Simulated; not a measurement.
# H2F (doublet): correlated methods under varied settings at distance H1–H2 along a hydrogen transfer = 0.815 Å, part 2 of 2

Gaussian basis; the settings change from run to run.

### 6 CCSD(T) on ROHF/6-31G*

File in.yaml:

```yaml
crystal:
  periodic: [false, false, false]
  atoms:
    - {symbol: H, position_ang: [0.000000, 0.000000, -0.983667]}
    - {symbol: H, position_ang: [0.000000, 0.000000, -0.168667]}
    - {symbol: F, position_ang: [0.000000, 0.000000, 1.152333]}
basis:
  gaussian: {orbitals: "6-31G*"}
magnetization: {spin_polarized: false, initial_magnetization: 1}
hamiltonian: {pseudopotentials: {relativity: scalar}}
correlation: {method: ccsd_t, electrons: outside_noble_gas}
```

On the command line:

```console
$ dft run in.yaml --threads 1 --pin off --events-out ev --progress --plain --max-ram 2393MiB
```

The log of the run:

```text
Functional definition: HF
  name "HF"
  cite "Fock, Z. Phys. 61, 126 (1930) doi:10.1007/BF01340294"
  parent pbe
  exchange = exact_x
  correlation = 0
189 factors; integrals over basis functions are off by at most 1.0e-3 eV
mean field evaluation 1: about -2732.9803 eV, gradient 2.2e1 eV
mean field evaluation 2: about -2732.9819 eV, gradient 2.2e1 eV
mean field evaluation 4: about -2735.0771 eV, gradient 6.1e0 eV
mean field evaluation 8: about -2735.6017 eV, gradient 6.2e-1 eV
mean field evaluation 16: about -2735.6022 eV, gradient 2.4e-6 eV
mean field evaluation 32: about -2735.0126 eV, gradient 1.8e-6 eV
mean field evaluation 64: about -2735.0126 eV, gradient 1.5e-6 eV
mean field evaluation 96: about -2728.4280 eV, gradient 1.2e0 eV
mean field evaluation 128: about -2735.5574 eV, gradient 3.4e0 eV
mean field -2735.60220721 eV, -100.5315268571 hartree, gradient 2.4e-6 eV, S^2 0.750000; 7 other end points of the search recorded, 0 dependent functions left out
mean field evaluation 160: about -2735.1014 eV, gradient 1.4e-2 eV
determinant -2735.60220721 eV, -100.5315268571 hartree, with singles and doubles -2740.64874177 eV, -100.7169835817 hartree
determinant -2735.01259570 eV, -100.5098590340 hartree, with singles and doubles -2739.43114439 eV, -100.6722377032 hartree
1 core orbitals not correlated: weight in the atoms' cores, before any rotation towards them, 1.000 or more for the frozen orbitals, at most 0.000 for the correlated occupied ones
reference -2735.60220721 eV, -100.5315268571 hartree; 5, 4 occupied and 13, 14 virtual orbitals, 189 factors
second order -4.28513971 eV of doubles, -0.12377858 eV of singles
cycle   1  -5.04674122 eV  change   -2.1e-4 eV  update   6.8e-4
cycle   2  -5.04714239 eV  change   -4.0e-4 eV  update   4.0e-4
cycle   3  -5.04717014 eV  change   -2.8e-5 eV  update   1.2e-4
cycle   4  -5.04736179 eV  change   -1.9e-4 eV  update   7.3e-5
cycle   5  -5.04761183 eV  change   -2.5e-4 eV  update   3.6e-5
cycle   6  -5.04762430 eV  change   -1.2e-5 eV  update   9.7e-6
cycle   7  -5.04761863 eV  change    5.7e-6 eV  update   2.6e-6
perturbative correction -0.06158965 eV, -0.0022633777 hartree
Total energy: -2740.71141548 eV, -100.7192867981 hartree
Relativity: scalar
```

Wall time 0.45 s (1 thread of Arm Neoverse V1, shared host).

From the report: correlation -5.1092 eV; T1 0.049; largest double amplitude 0.08.

### 7 MRCISD+Q(3,6)/def2-SVP

File in.yaml:

```yaml
crystal:
  periodic: [false, false, false]
  atoms:
    - {symbol: H, position_ang: [0.000000, 0.000000, -0.983667]}
    - {symbol: H, position_ang: [0.000000, 0.000000, -0.168667]}
    - {symbol: F, position_ang: [0.000000, 0.000000, 1.152333]}
basis:
  gaussian: {orbitals: def2-SVP, fitting: {mean_field: def2-universal-jkfit}}
magnetization: {spin_polarized: false, initial_magnetization: 1}
correlation: {method: fic_mrcisd_q, electrons: outside_noble_gas, active_space: {window: {electrons: 3, orbitals: 6}}}
accuracy: high
scf: {lower_state_search: off}
```

The command is unchanged.

The log of the run:

```text
Functional definition: HF
  name "HF"
  cite "Fock, Z. Phys. 61, 126 (1930) doi:10.1007/BF01340294"
  parent pbe
  exchange = exact_x
  correlation = 0
these checks for a lower state are left out or cut short: stability, starts, cluster_reference, orbital_swaps, neighbouring_geometries, increment
113 factors; integrals over basis functions are off by at most 3.0e-1 eV
mean field evaluation 1: about -2728.7991 eV, gradient 2.2e1 eV
mean field evaluation 2: about -2729.7051 eV, gradient 2.6e1 eV
mean field evaluation 4: about -2731.0235 eV, gradient 4.2e0 eV
mean field evaluation 8: about -2731.2942 eV, gradient 5.5e-3 eV
mean field -2731.29420847 eV, -100.3732108237 hartree, gradient 2.4e-8 eV, S^2 0.750000; 0 other end points of the search recorded, 0 dependent functions left out
reference -2731.29420847 eV, -100.3732108237 hartree; 6, 5 occupied and 18, 19 virtual orbitals, 113 factors
state -2732.40831218 eV, -100.4141533798 hartree
contracted CI cycle   1: correlation 0.00000000 eV, 0.0000000000 hartree, residual 2.61e1 eV
contracted CI cycle   2: correlation -4.46849104 eV, -0.1642140167 hartree, residual 3.25e0 eV
contracted CI cycle   3: correlation -4.56386208 eV, -0.1677188379 hartree, residual 6.89e-1 eV
contracted CI cycle   4: correlation -4.56827028 eV, -0.1678808362 hartree, residual 1.42e-1 eV
contracted CI cycle   5: correlation -4.56848510 eV, -0.1678887309 hartree, residual 4.85e-2 eV
contracted CI cycle   6: correlation -4.56851510 eV, -0.1678898334 hartree, residual 2.01e-2 eV
contracted CI cycle   7: correlation -4.56851968 eV, -0.1678900016 hartree, residual 6.33e-3 eV
contracted CI cycle   8: correlation -4.56852008 eV, -0.1678900162 hartree, residual 1.76e-3 eV
contracted CI cycle   9: correlation -4.56852011 eV, -0.1678900174 hartree, residual 5.30e-4 eV
contracted CI cycle  10: correlation -4.56852011 eV, -0.1678900174 hartree, residual 1.24e-4 eV
contracted CI cycle  11: correlation -4.56852011 eV, -0.1678900174 hartree, residual 3.33e-5 eV
contracted CI cycle  12: correlation -4.56852011 eV, -0.1678900174 hartree, residual 1.00e-5 eV
contracted CI cycle  13: correlation -4.56852011 eV, -0.1678900174 hartree, residual 3.00e-6 eV
state -2732.40831218 eV, -100.4141533798 hartree; corrected -2737.13594089 eV, -100.5878905302 hartree
Total energy: -2737.13594089 eV, -100.5878905302 hartree
Checks for a lower state left out: stability, starts, cluster_reference, orbital_swaps, neighbouring_geometries, increment
```

It took 0.72 s on 1 thread of Arm Neoverse V1, shared host.

From the report: 55 determinants; active occupations 1.96, 1.00, 0.03, 0.01, 0.00, 0.00.

### 8 NEVPT2(1,2)/6-31G*

File in.yaml:

```yaml
crystal:
  periodic: [false, false, false]
  atoms:
    - {symbol: H, position_ang: [0.000000, 0.000000, -0.983667]}
    - {symbol: H, position_ang: [0.000000, 0.000000, -0.168667]}
    - {symbol: F, position_ang: [0.000000, 0.000000, 1.152333]}
basis:
  gaussian: {orbitals: "6-31G*"}
magnetization: {spin_polarized: false, initial_magnetization: 1}
correlation: {method: sc_nevpt2, electrons: all, active_space: {window: {electrons: 1, orbitals: 2}, states: [{multiplicity: 2, weights: [1, 1]}]}}
output: {forces: true}
```

Launched as before.

The log of the run:

```text
Functional definition: HF
  name "HF"
  cite "Fock, Z. Phys. 61, 126 (1930) doi:10.1007/BF01340294"
  parent pbe
  exchange = exact_x
  correlation = 0
283 factors; integrals over basis functions are off by at most 1.7e-7 eV
mean field evaluation 1: about -2730.7870 eV, gradient 2.2e1 eV
mean field evaluation 2: about -2730.7877 eV, gradient 2.2e1 eV
mean field evaluation 4: about -2732.8792 eV, gradient 6.1e0 eV
mean field evaluation 8: about -2733.4028 eV, gradient 2.3e-1 eV
mean field evaluation 16: about -2732.6909 eV, gradient 6.0e0 eV
mean field evaluation 32: about -2733.4015 eV, gradient 5.7e-1 eV
mean field -2733.40342815 eV, -100.4507232170 hartree, gradient 2.2e-6 eV, S^2 0.750000; 7 other end points of the search recorded, 0 dependent functions left out
reference -2733.40342815 eV, -100.4507232170 hartree; 6, 5 occupied and 13, 14 virtual orbitals, 283 factors
state -2732.60446407 eV, -100.4213618288 hartree
state -2718.52539982 eV, -99.9039657608 hartree
state -2732.60446407 eV, -100.4213618288 hartree; corrected -2738.32231076 eV, -100.6314888190 hartree
state -2718.52539982 eV, -99.9039657608 hartree; corrected -2726.06861760 eV, -100.1811739013 hartree
the calculation of the forces begins
Total energy: -2732.19546418 eV, -100.4063313601 hartree
Atom 0 at     0.000000     0.000000    -0.983667 Å, force     0.000000    -0.000000    -7.957201 eV/Å
Atom 1 at     0.000000     0.000000    -0.168667 Å, force    -0.000000    -0.000000     6.772005 eV/Å
Atom 2 at     0.000000     0.000000     1.152333 Å, force    -0.000000     0.000000     1.185196 eV/Å
Dipole moment:    -0.000000     0.000000    -0.092148 e Å
```

Wall time 0.24 s (1 thread of Arm Neoverse V1, shared host).

From the report: 2 determinants; active occupations (of the averaged states) 0.50, 0.50.

### 9 CCSDT(Q) on UHF/6-31G*

File in.yaml:

```yaml
crystal:
  periodic: [false, false, false]
  atoms:
    - {symbol: H, position_ang: [0.000000, 0.000000, -0.983667]}
    - {symbol: H, position_ang: [0.000000, 0.000000, -0.168667]}
    - {symbol: F, position_ang: [0.000000, 0.000000, 1.152333]}
basis:
  gaussian: {orbitals: "6-31G*"}
magnetization: {spin_polarized: true, initial_magnetization: 1}
correlation: {method: ccsdt_q, electrons: outside_noble_gas}
```

Same command.

The log of the run:

```text
Functional definition: HF
  name "HF"
  cite "Fock, Z. Phys. 61, 126 (1930) doi:10.1007/BF01340294"
  parent pbe
  exchange = exact_x
  correlation = 0
283 factors; integrals over basis functions are off by at most 1.7e-7 eV
mean field evaluation 1: about -2731.3779 eV, gradient 1.6e1 eV
mean field evaluation 2: about -2731.3786 eV, gradient 1.6e1 eV
mean field evaluation 4: about -2733.2837 eV, gradient 4.0e0 eV
mean field evaluation 8: about -2733.6564 eV, gradient 1.2e-1 eV
mean field evaluation 16: about -2732.8077 eV, gradient 1.2e1 eV
mean field evaluation 32: about -2733.6564 eV, gradient 3.1e-7 eV
mean field evaluation 64: about -2732.9014 eV, gradient 1.7e-5 eV
mean field evaluation 96: about -2732.9014 eV, gradient 3.7e-2 eV
mean field evaluation 128: about -2732.9014 eV, gradient 3.6e-3 eV
mean field -2733.65640458 eV, -100.4600199295 hartree, gradient 2.3e-6 eV, S^2 0.782863; 8 other end points of the search recorded, 0 dependent functions left out
determinant -2733.65640458 eV, -100.4600199295 hartree, with singles and doubles -2738.45569279 eV, -100.6363905181 hartree
determinant -2732.90138815 eV, -100.4322735873 hartree, with singles and doubles -2737.23224159 eV, -100.5914295157 hartree
1 core orbitals not correlated: weight in the atoms' cores, before any rotation towards them, 1.000 or more for the frozen orbitals, at most 0.000 for the correlated occupied ones
reference -2733.65640458 eV, -100.4600199295 hartree; 5, 4 occupied and 13, 14 virtual orbitals, 283 factors
second order -4.24393765 eV of doubles, -0.00000000 eV of singles
cycle   1  -4.51784930 eV  change   -2.7e-1 eV  update   6.0e-2
cycle   2  -4.76779064 eV  change   -2.5e-1 eV  update   2.8e-2
cycle   3  -4.84946974 eV  change   -8.2e-2 eV  update   1.8e-2
cycle   4  -4.85500452 eV  change   -5.5e-3 eV  update   9.2e-3
cycle   5  -4.86009177 eV  change   -5.1e-3 eV  update   4.3e-3
cycle   6  -4.86421637 eV  change   -4.1e-3 eV  update   1.7e-3
cycle   7  -4.86327613 eV  change    9.4e-4 eV  update   3.8e-4
cycle   8  -4.86352093 eV  change   -2.4e-4 eV  update   1.5e-4
cycle   9  -4.86351362 eV  change    7.3e-6 eV  update   4.4e-5
cycle  10  -4.86346114 eV  change    5.2e-5 eV  update   2.1e-5
cycle  11  -4.86346829 eV  change   -7.2e-6 eV  update   9.6e-6
cycle  12  -4.86345937 eV  change    8.9e-6 eV  update   3.0e-6
cycle  13  -4.86346009 eV  change   -7.2e-7 eV  update   1.1e-6
perturbative correction -0.00624041 eV, -0.0002293308 hartree
Total energy: -2738.52610508 eV, -100.6389781221 hartree
```

Wall time 2.9 s (1 thread of Arm Neoverse V1, shared host).

From the report: ⟨S²⟩ of the determinant 0.783 (pure doublet: 0.75); correlation -4.8697 eV; T1 0.031; largest double amplitude 0.08.

### 10 The runs in one table

 † marks a result that the program doubts.

```tsv
level	correlated	functions	energy (eV)	time
MRCISD+Q(1,3)/cc-pVDZ †	all	24	-2739.7096	0.39 s
CCSD(T) on ROHF/def2-SVPD	valence	39	-2737.8680	1.1 s
NEVPT4(SD)(3,3)/def2-mTZVP (mean of several states) †	outside noble gas	25	-2738.4977	0.72 s
CCSD(T) on UHF/6-31++G**	all	31	-2739.4827	0.9 s
CCSD(T) on ROHF/6-31G* (relativity set)	outside noble gas	19	-2740.7114	0.45 s
MRCISD+Q(3,6)/def2-SVP	outside noble gas	24	-2737.1359	0.72 s
NEVPT2(1,2)/6-31G* (mean of several states)	all	19	-2732.1955	0.24 s
CCSDT(Q) on UHF/6-31G*	outside noble gas	19	-2738.5261	2.9 s
```

### 11 Summary of results

The summary covers parts 1 to 2.

| quantity | value |
| --- | --- |
| runs | 8 |
| quickest | NEVPT2(1,2)/6-31G* (mean of several states), 0.24 s |
| slowest | CCSDT(Q) on UHF/6-31G*, 2.9 s |

**Reading.** Total energies in different bases, with other cores or another treatment of relativity can't be set against each other. CCSDT(Q) on UHF/6-31G* took 12 times as long as NEVPT2(1,2)/6-31G* (mean of several states); the jobs differ in more than the method.
